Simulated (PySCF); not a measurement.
# HCl: electronic structure in real space, part 4 of 4

For HCl, the scripts below pull one bond apart with RHF, UHF and CASSCF, see where an electron leaves and enters, analyse its density (charges, bond critical points, surface potential), compute its lowest excited states and localise its valence orbitals.

PySCF 2.14.0; Gaussian basis, gas phase. The steps go on from the part before.

## Step 7: Excited states (LC-wPBE/def2-svpd)

File input.py:

```python
import numpy as np
from pyscf import gto, scf, dft, tdscf
from pyscf.scf import atom_ks, atom_hf
from scipy.linalg import block_diag

def solve(mol, dm0=None, hcore=None):
    mf = (dft.UKS if mol.spin else dft.RKS)(mol, xc='lc_wpbe')
    mf.grids.level = 3
    mf = mf.density_fit(auxbasis='def2-universal-jkfit')
    mf.conv_tol, mf.max_cycle = 1e-8, 80
    if hcore is not None:
        mf.get_hcore = lambda *args: hcore
    mf.kernel(dm0)
    if not mf.converged:
        mf = mf.newton().run(mf.mo_coeff, mf.mo_occ, max_cycle=30)
    assert mf.converged, 'SCF not converged'
    return mf

mol = gto.M(atom='''
Cl     0.07095     0.00000     0.00000
H     -1.20607     0.00000     0.00000
''', basis='def2-svpd', charge=0, spin=0, verbose=4)
mf = solve(mol)
td = mf.TDA()
td.nstates, td.singlet, td.conv_tol = 6, True, 1e-5
td.kernel()
td.analyze()
x, y = np.array([p[0] for p in td.xy]), np.array([p[1] + 0 * p[0] for p in td.xy])
f, mu = td.oscillator_strength(), td.transition_dipole()
nto = [td.get_nto(state=i + 1, verbose=4) for i in range(len(td.e))]
# spherically averaged free atoms, for the promolecule
atm = atom_ks.get_atm_nrks(mol, xc='lc_wpbe')
pro = block_diag(*[(atm[a[0]][2] * atm[a[0]][3]) @ atm[a[0]][2].T for a in mol._atom])
np.savez('result.npz', e=td.e, f=f, ok=td.converged, w=[n[0] for n in nto], nto=[n[1] for n in nto], x=x, y=y, c=mf.mo_coeff, occ=mf.mo_occ, eps=mf.mo_energy, pro=pro, mu=mu)
```

Started as:

```
> OMP_NUM_THREADS=1 python input.py
```

Log:

```text
[ENV] PYSCF_TMPDIR <dir>
[ENV] PYSCF_MAX_MEMORY 1650
[INPUT] verbose = 4
[INPUT] num. atoms = 2
[INPUT] num. electrons = 18
[INPUT] charge = 0
[INPUT] spin (= nelec alpha-beta = 2S) = 0
[INPUT] symmetry False subgroup None
[INPUT] Mole.unit = angstrom
[INPUT] Symbol           X                Y                Z      unit          X                Y                Z       unit  Magmom
[INPUT]  1 Cl     0.070950000000   0.000000000000   0.000000000000 AA    0.134076068538   0.000000000000   0.000000000000 Bohr   0.0
[INPUT]  2 H     -1.206070000000   0.000000000000   0.000000000000 AA   -2.279141987054   0.000000000000   0.000000000000 Bohr   0.0

nuclear repulsion = 7.04453539148956
number of shells = 15
number of NR pGTOs = 55
number of NR cGTOs = 35
basis = def2-svpd
ecp = {}

******** <class 'pyscf.df.df_jk.DFRKS'> ********
method = DFRKS
initial guess = minao
damping factor = 0
level_shift factor = 0
DIIS = <class 'pyscf.scf.diis.CDIIS'>
diis_start_cycle = 1
diis_space = 8
diis_damp = 0
SCF conv_tol = 1e-08
SCF conv_tol_grad = None
SCF max_cycles = 80
direct_scf = False
XC library pyscf.dft.libxc version 7.0.0
    S. Lehtola, C. Steigemann, M. J.T. Oliveira, and M. A.L. Marques.,  SoftwareX 7, 1–5 (2018)
XC functionals = lc_wpbe
    O. A. Vydrov and G. E. Scuseria.,  J. Chem. Phys. 125, 234109 (2006)
radial grids:
    Treutler-Ahlrichs [JCP 102, 346 (1995); DOI:10.1063/1.469408] (M4) radial grids

becke partition: Becke, JCP 88, 2547 (1988); DOI:10.1063/1.454033
pruning grids: <function nwchem_prune at 0x72d26f66b600>
grids dens level: 3
symmetrized grids: False
atomic radii adjust function: <function treutler_atomic_radii_adjust at 0x72d26f66bba0>
small_rho_cutoff = 0
Set gradient conv threshold to 0.0001
Initial guess from minao.
tot grids = 28688
******** <class 'pyscf.df.df.DF'> ********
auxbasis = auxmol.basis = def2-universal-jkfit
init E= -460.429576460282
  HOMO = -0.45514499037824  LUMO = 0.0364340093128552  gap/eV = 13.37655
cycle= 1 E= -460.526176096231  delta_E= -0.0966  |g|= 0.214  |ddm|= 0.983
  HOMO = -0.438806172327697  LUMO = 0.0603014495626826  gap/eV = 13.58141
cycle= 2 E= -460.539148794517  delta_E= -0.013  |g|= 0.112  |ddm|= 0.322
  HOMO = -0.461195342160995  LUMO = 0.0697058466780134  gap/eV = 14.44656
cycle= 3 E= -460.542404287158  delta_E= -0.00326  |g|= 0.0083  |ddm|= 0.121
  HOMO = -0.458641220943767  LUMO = 0.0720453899742926  gap/eV = 14.44072
cycle= 4 E= -460.542441222253  delta_E= -3.69e-05  |g|= 0.00241  |ddm|= 0.0101
  HOMO = -0.459160741957374  LUMO = 0.0719199518659734  gap/eV = 14.45144
cycle= 5 E= -460.54244452205  delta_E= -3.3e-06  |g|= 0.000663  |ddm|= 0.00317
  HOMO = -0.458958294291552  LUMO = 0.0719751408281448  gap/eV = 14.44743
cycle= 6 E= -460.542444773893  delta_E= -2.52e-07  |g|= 0.000103  |ddm|= 0.000954
  HOMO = -0.458989932976352  LUMO = 0.0719576269563027  gap/eV = 14.44782
cycle= 7 E= -460.5424447814  delta_E= -7.51e-09  |g|= 1.35e-05  |ddm|= 0.000209
  HOMO = -0.458985877117887  LUMO = 0.0719583543916422  gap/eV = 14.44773
Extra cycle  E= -460.542444781529  delta_E= -1.29e-10  |g|= 5.38e-06  |ddm|= 2.79e-05
converged SCF energy = -460.542444781529

******** <class 'pyscf.tdscf.rks.TDA'> for <class 'pyscf.df.df_jk.DFRKS'> ********
nstates = 6 singlet
deg_eia_thresh = 1.000e-03
wfnsym = None
conv_tol = 1e-05
eigh lindep = 1e-12
eigh level_shift = 0
eigh max_cycle = 100

Excitation energies (eV)
[ 8.19166115  8.19166115 10.34946242 10.34946242 10.83024221 10.83024222]

** Singlet excitation energies and oscillator strengths **
Excited State   1:      8.19166 eV    151.35 nm  f=0.0206
       8 -> 10       -0.42115
       8 -> 11       -0.11437
       8 -> 14        0.12579
       9 -> 10       -0.49337
       9 -> 11       -0.13398
       9 -> 14        0.14736
Excited State   2:      8.19166 eV    151.35 nm  f=0.0206
       8 -> 10       -0.49337
       8 -> 11       -0.13398
       8 -> 14        0.14736
       9 -> 10        0.42115
       9 -> 11        0.11437
       9 -> 14       -0.12579
Excited State   3:     10.34946 eV    119.80 nm  f=0.1518
       8 -> 10       -0.10581
       8 -> 14       -0.26429
       9 -> 10       -0.22371
       9 -> 11        0.18541
       9 -> 14       -0.55880
Excited State   4:     10.34946 eV    119.80 nm  f=0.1518
       8 -> 10        0.22371
       8 -> 11       -0.18541
       8 -> 14        0.55880
       9 -> 10       -0.10581
       9 -> 14       -0.26429
Excited State   5:     10.83024 eV    114.48 nm  f=0.0191
       8 -> 11       -0.60279
       8 -> 14       -0.24368
       9 -> 11        0.23214
Excited State   6:     10.83024 eV    114.48 nm  f=0.0191
       8 -> 11       -0.23214
       9 -> 11       -0.60279
       9 -> 14       -0.24368

** Transition electric dipole moments (AU) **
state          X           Y           Z        Dip. S.      Osc.
  1         0.0000     -0.3113     -0.0749      0.1025      0.0206
  2         0.0000     -0.0749      0.3113      0.1025      0.0206
  3         0.0000     -0.6786     -0.3716      0.5985      0.1518
  4        -0.0000      0.3716     -0.6786      0.5985      0.1518
  5        -0.0000     -0.1459      0.2251      0.0720      0.0191
  6         0.0000     -0.2251     -0.1459      0.0720      0.0191

** Transition velocity dipole moments (imaginary part, AU) **
state          X           Y           Z        Dip. S.      Osc.
  1         0.0000     -0.1580     -0.0380      0.0264      0.0585
  2        -0.0000     -0.0380      0.1580      0.0264      0.0585
  3         0.0000     -0.2086     -0.1142      0.0566      0.0991
  4        -0.0000      0.1142     -0.2086      0.0566      0.0991
  5        -0.0000     -0.0653      0.1007      0.0144      0.0241
  6         0.0000     -0.1007     -0.0653      0.0144      0.0241

** Transition magnetic dipole moments (imaginary part, AU) **
state          X           Y           Z
  1         0.0000      0.0680     -0.2825
  2         0.0000     -0.2825     -0.0680
  3         0.0000     -0.1184      0.2162
  4        -0.0000     -0.2162     -0.1184
  5         0.0000     -0.0365     -0.0236
  6        -0.0000      0.0236     -0.0365
State 1: 8.19166 eV  NTO largest component 0.9963318827343848
    occ-NTO: 0.649245 (MO #8) + 0.760579 (MO #9)
    vir-NTO: 0.919054 (MO #10)
State 2: 8.19166 eV  NTO largest component 0.9963318827469151
    occ-NTO: 0.760579 (MO #8) + -0.649245 (MO #9)
    vir-NTO: 0.919054 (MO #10)
State 3: 10.3495 eV  NTO largest component 0.9908007223933425
    occ-NTO: 0.427550 (MO #8) + 0.903991 (MO #9)
    vir-NTO: 0.351598 (MO #10) + 0.878247 (MO #14)
State 4: 10.3495 eV  NTO largest component 0.9908007266051132
    occ-NTO: 0.903991 (MO #8) + -0.427550 (MO #9)
    vir-NTO: 0.351598 (MO #10) + 0.878247 (MO #14)
State 5: 10.8302 eV  NTO largest component 0.9988805319750445
    occ-NTO: 0.933191 (MO #8) + -0.359382 (MO #9)
    vir-NTO: 0.914015 (MO #11) + 0.369498 (MO #14)
State 6: 10.8302 eV  NTO largest component 0.9988805321841839
    occ-NTO: 0.359382 (MO #8) + 0.933191 (MO #9)
    vir-NTO: 0.914015 (MO #11) + 0.369498 (MO #14)
Spherically averaged atomic KS for {'H', 'Cl'}

******** <class 'pyscf.scf.atom_ks.AtomSphAverageRKS'> ********
method = AtomSphAverageRKS
initial guess = vsap
damping factor = 0
level_shift factor = 0
diis_start_cycle = 1
diis_space = 12
SCF conv_tol = 1e-09
SCF conv_tol_grad = None
SCF max_cycles = 50
direct_scf = True
direct_scf_tol = 1e-13
XC library pyscf.dft.libxc version 7.0.0
    S. Lehtola, C. Steigemann, M. J.T. Oliveira, and M. A.L. Marques.,  SoftwareX 7, 1–5 (2018)
XC functionals = lc_wpbe
    O. A. Vydrov and G. E. Scuseria.,  J. Chem. Phys. 125, 234109 (2006)
radial grids:
    Treutler-Ahlrichs [JCP 102, 346 (1995); DOI:10.1063/1.469408] (M4) radial grids

becke partition: Becke, JCP 88, 2547 (1988); DOI:10.1063/1.454033
pruning grids: <function nwchem_prune at 0x72d26f66b600>
grids dens level: 3
symmetrized grids: False
atomic radii adjust function: <function treutler_atomic_radii_adjust at 0x72d26f66bba0>
User specified grid scheme (100, 434)
small_rho_cutoff = 0
Set gradient conv threshold to 3.16228e-05
tot grids = 23744
init E= -452.681001776698
cycle= 1 E= -452.683390247885  delta_E= -0.00239  |g|=    0  |ddm|= 0.119
cycle= 2 E= -452.683622622931  delta_E= -0.000232  |g|=    0  |ddm|= 0.0705
cycle= 3 E= -452.683652929174  delta_E= -3.03e-05  |g|=    0  |ddm|= 0.0184
cycle= 4 E= -452.683657202471  delta_E= -4.27e-06  |g|=    0  |ddm|= 0.00885
cycle= 5 E= -452.683657823588  delta_E= -6.21e-07  |g|=    0  |ddm|= 0.00296
cycle= 6 E= -452.68365791489  delta_E= -9.13e-08  |g|=    0  |ddm|= 0.00124
cycle= 7 E= -452.683657928367  delta_E= -1.35e-08  |g|=    0  |ddm|= 0.000452
cycle= 8 E= -452.683657930551  delta_E= -2.18e-09  |g|=    0  |ddm|= 9.62e-05
cycle= 9 E= -452.683657930591  delta_E= -4.06e-11  |g|=    0  |ddm|= 6.2e-05
Extra cycle  E= -452.683657930687  delta_E= -9.62e-11  |g|=    0  |ddm|= 3.88e-05
Atomic HF for atom  Cl  converged. SCF energy = -452.683657930687

******** <class 'pyscf.scf.atom_ks.AtomSphAverageRKS'> ********
method = AtomSphAverageRKS
initial guess = vsap
damping factor = 0
level_shift factor = 0
diis_start_cycle = 1
diis_space = 12
SCF conv_tol = 1e-09
SCF conv_tol_grad = None
SCF max_cycles = 50
direct_scf = True
direct_scf_tol = 1e-13
XC library pyscf.dft.libxc version 7.0.0
    S. Lehtola, C. Steigemann, M. J.T. Oliveira, and M. A.L. Marques.,  SoftwareX 7, 1–5 (2018)
XC functionals = lc_wpbe
    O. A. Vydrov and G. E. Scuseria.,  J. Chem. Phys. 125, 234109 (2006)
radial grids:
    Treutler-Ahlrichs [JCP 102, 346 (1995); DOI:10.1063/1.469408] (M4) radial grids

becke partition: Becke, JCP 88, 2547 (1988); DOI:10.1063/1.454033
pruning grids: <function nwchem_prune at 0x72d26f66b600>
grids dens level: 3
symmetrized grids: False
atomic radii adjust function: <function treutler_atomic_radii_adjust at 0x72d26f66bba0>
User specified grid scheme (100, 434)
small_rho_cutoff = 0
Set gradient conv threshold to 3.16228e-05
tot grids = 26240
init E= 6.66322671177418
cycle= 1 E= 6.65786311081789  delta_E= -0.00536  |g|=    0  |ddm|= 0.154
cycle= 2 E= 6.65779060041866  delta_E= -7.25e-05  |g|=    0  |ddm|= 0.0177
cycle= 3 E= 6.65778986310605  delta_E= -7.37e-07  |g|=    0  |ddm|= 0.00179
cycle= 4 E= 6.65778985586462  delta_E= -7.24e-09  |g|=    0  |ddm|= 0.000177
cycle= 5 E= 6.65778985579375  delta_E= -7.09e-11  |g|=    0  |ddm|= 1.75e-05
Extra cycle  E= 6.65778985579306  delta_E= -6.95e-13  |g|=    0  |ddm|= 1.73e-06
Atomic HF for atom  H  converged. SCF energy = 6.65778985579306
```

Wall time 3.5 s (1 thread of Intel Xeon 6975P-C (Granite Rapids), shared host); peak memory 0.19 GiB.

## Step 8: Analysis of result.npz

TDA singlet states:

| state | energy (eV) | f | leading pair's weight |
| --- | --- | --- | --- |
| S1 | 8.19 | 0.021 | 1.00 |
| S2 | 8.19 | 0.021 | 1.00 |
| S3 | 10.35 | 0.152 | 0.99 |
| S4 | 10.35 | 0.152 | 0.99 |
| S5 | 10.83 | 0.019 | 1.00 |
| S6 | 10.83 | 0.019 | 1.00 |

## Step 9: Localised orbitals (B3LYP/aug-cc-pvdz)

File input.py:

```python
import numpy as np
from pyscf import gto, scf, dft, lo
from pyscf.data.elements import chemcore

def solve(mol, dm0=None, hcore=None):
    mf = (dft.UKS if mol.spin else dft.RKS)(mol, xc='b3lyp')
    mf.grids.level = 3
    mf = mf.density_fit(auxbasis='def2-universal-jkfit')
    mf.conv_tol, mf.max_cycle = 1e-8, 80
    if hcore is not None:
        mf.get_hcore = lambda *args: hcore
    mf.kernel(dm0)
    if not mf.converged:
        mf = mf.newton().run(mf.mo_coeff, mf.mo_occ, max_cycle=30)
    assert mf.converged, 'SCF not converged'
    return mf

mol = gto.M(atom='''
Cl     0.07095     0.00000     0.00000
H     -1.20607     0.00000     0.00000
''', basis='aug-cc-pvdz', charge=0, spin=0, verbose=4)
mf = solve(mol)
occ_all = mf.mo_coeff[:, mf.mo_occ > 0]
occ = occ_all[:, chemcore(mol):]
loc = lo.ibo.ibo(mol, occ, iaos=lo.iao.iao(mol, occ_all))
fock, s = mf.get_fock(), mf.get_ovlp()
ortho = lo.orth_ao(mol, 'meta_lowdin')
ortho = lo.vec_lowdin(lo.iao.iao(mol, occ_all), s)
labels = lo.iao.reference_mol(mol).ao_labels(fmt=None)
vir = lo.vvo.livvo(mol, occ_all, mf.mo_coeff[:, mf.mo_occ == 0])
both = np.hstack([loc, vir])
p = (ortho.T @ s @ both) ** 2
pop = np.array([p[[l[0] == a for l in labels]].sum(0) for a in range(mol.natm)])
spd = np.array([[p[[l[0] == a and l[2][-1] == k for l in labels]].sum(0) for k in 'spd'] for a in range(mol.natm)])
eps = np.einsum('pi,pq,qi->i', both, fock, both)
for i in np.argsort(eps):
    top = np.argsort(-pop[:, i])[:3]
    print('%3d %s %9.4f Eh ' % (i + 1, 'occ' if i < loc.shape[1] else 'vir', eps[i]), '  '.join('%s%d %.3f' % (mol.atom_symbol(a), a + 1, pop[a, i]) for a in top))
np.savez('result.npz', c=both, nocc=loc.shape[1], pop=pop, spd=spd, eps=eps, e=mf.e_tot)
```

Started as:

```
> OMP_NUM_THREADS=1 python input.py
```

Log:

```text
[ENV] PYSCF_TMPDIR <dir>
[ENV] PYSCF_MAX_MEMORY 1650
[INPUT] verbose = 4
[INPUT] num. atoms = 2
[INPUT] num. electrons = 18
[INPUT] charge = 0
[INPUT] spin (= nelec alpha-beta = 2S) = 0
[INPUT] symmetry False subgroup None
[INPUT] Mole.unit = angstrom
[INPUT] Symbol           X                Y                Z      unit          X                Y                Z       unit  Magmom
[INPUT]  1 Cl     0.070950000000   0.000000000000   0.000000000000 AA    0.134076068538   0.000000000000   0.000000000000 Bohr   0.0
[INPUT]  2 H     -1.206070000000   0.000000000000   0.000000000000 AA   -2.279141987054   0.000000000000   0.000000000000 Bohr   0.0

nuclear repulsion = 7.04453539148956
number of shells = 13
number of NR pGTOs = 61
number of NR cGTOs = 36
basis = aug-cc-pvdz
ecp = {}

******** <class 'pyscf.df.df_jk.DFRKS'> ********
method = DFRKS
initial guess = minao
damping factor = 0
level_shift factor = 0
DIIS = <class 'pyscf.scf.diis.CDIIS'>
diis_start_cycle = 1
diis_space = 8
diis_damp = 0
SCF conv_tol = 1e-08
SCF conv_tol_grad = None
SCF max_cycles = 80
direct_scf = False
XC library pyscf.dft.libxc version 7.0.0
    S. Lehtola, C. Steigemann, M. J.T. Oliveira, and M. A.L. Marques.,  SoftwareX 7, 1–5 (2018)
XC functionals = b3lyp
    P. J. Stephens, F. J. Devlin, C. F. Chabalowski, and M. J. Frisch.,  J. Phys. Chem. 98, 11623 (1994)
radial grids:
    Treutler-Ahlrichs [JCP 102, 346 (1995); DOI:10.1063/1.469408] (M4) radial grids

becke partition: Becke, JCP 88, 2547 (1988); DOI:10.1063/1.454033
pruning grids: <function nwchem_prune at 0x729cd2263600>
grids dens level: 3
symmetrized grids: False
atomic radii adjust function: <function treutler_atomic_radii_adjust at 0x729cd2263ba0>
small_rho_cutoff = 0
Set gradient conv threshold to 0.0001
[... 1 set-up line as earlier in the session ...]
tot grids = 28688
******** <class 'pyscf.df.df.DF'> ********
auxbasis = def2-universal-jkfit
init E= -460.791854302661
  HOMO = -0.370872563047631  LUMO = -0.0348753460666424  gap/eV = 9.14295
cycle= 1 E= -460.816132399784  delta_E= -0.0243  |g|= 0.183  |ddm|= 1.09
  HOMO = -0.304968968032298  LUMO = -0.0277628262724874  gap/eV = 7.54316
cycle= 2 E= -460.815874139475  delta_E= 0.000258  |g|= 0.197  |ddm|= 0.355
  HOMO = -0.338885797635233  LUMO = -0.0275912281565924  gap/eV = 8.47076
cycle= 3 E= -460.827519385823  delta_E= -0.0116  |g|= 0.0064  |ddm|= 0.171
  HOMO = -0.339254853997927  LUMO = -0.0271361636625658  gap/eV = 8.49318
cycle= 4 E= -460.827528512952  delta_E= -9.13e-06  |g|= 0.00209  |ddm|= 0.00585
  HOMO = -0.33892488731102  LUMO = -0.026943213500656  gap/eV = 8.48945
cycle= 5 E= -460.827529804246  delta_E= -1.29e-06  |g|= 0.000398  |ddm|= 0.00178
  HOMO = -0.339027312623736  LUMO = -0.0269973814597426  gap/eV = 8.49077
cycle= 6 E= -460.827529852594  delta_E= -4.83e-08  |g|= 1.52e-05  |ddm|= 0.000399
  HOMO = -0.339025753791684  LUMO = -0.0269948696089881  gap/eV = 8.49079
cycle= 7 E= -460.827529852691  delta_E= -9.73e-11  |g|= 7.07e-07  |ddm|= 1.96e-05
  HOMO = -0.339025688948818  LUMO = -0.0269949822501743  gap/eV = 8.49079
Extra cycle  E= -460.827529852691  delta_E= -5.68e-14  |g|= 6.81e-07  |ddm|= 1.53e-06
converged SCF energy = -460.827529852691
 Iterative localization: IB/P4/2x2, 3 iter; Final gradient 6.41e-13
 Iterative localization: IB/P4/2x2, 1 iter; Final gradient 0.00e+00
  1 occ   -0.6949 Eh  Cl1 1.000  H2 0.000
  2 occ   -0.6380 Eh  Cl1 0.612  H2 0.388
  3 occ   -0.3395 Eh  Cl1 1.000  H2 0.000
  4 occ   -0.3391 Eh  Cl1 1.000  H2 0.000
  5 vir    0.0867 Eh  H2 0.609  Cl1 0.391
```

Wall time 0.82 s (1 thread of Intel Xeon 6975P-C (Granite Rapids), shared host); peak memory 0.19 GiB.

## Step 10: What the saved matrices give

Intrinsic bond orbitals (IBO), occupied:

- lone pair on Cl1 (s-type) (Cl1 100 %; −18.9 eV)
- σ bond Cl1–H2 (Cl1 61 %, H2 39 %; −17.4 eV)
- lone pair on Cl1 (p-type) (Cl1 100 %; −9.2 eV)
- lone pair on Cl1 (p-type) (Cl1 100 %; −9.2 eV)

## Step 11: Outcome

The summary covers parts 1 to 4.

| quantity | value |
| --- | --- |
| dipole moment (B3LYP/def2-svpd) | 1.13 D |
| HOMO, LUMO (B3LYP/def2-svpd) | -9.27, -0.38 eV |
| lowest singlet excitation (LC-wPBE/def2-svpd) | 8.19 eV |
| localised occupied orbitals above −45 eV (B3LYP/aug-cc-pvdz) | 4 |

In words: At B3LYP/def2-svpd: The highest Hirshfeld charge is on H2 (+0.11 e), the lowest on Cl1 (−0.11 e). Measured dipole moment of ClH: 1.1086 D (quoted in “Submillimeter absorption from SH+, a new widespread interstellar radical, 13CH+ and HCl”, 2010, arxiv:1009.2825). This calculation gives 1.13 D (+0.02 D). 3 values of this kind are on record in papers (1.093 to 1.1086 D); this one was drawn at random among those near their median, those with a stated uncertainty first. The geometry is from GFN2-xTB, and vibration is left out. All values hold at the given geometry, in the gas phase.
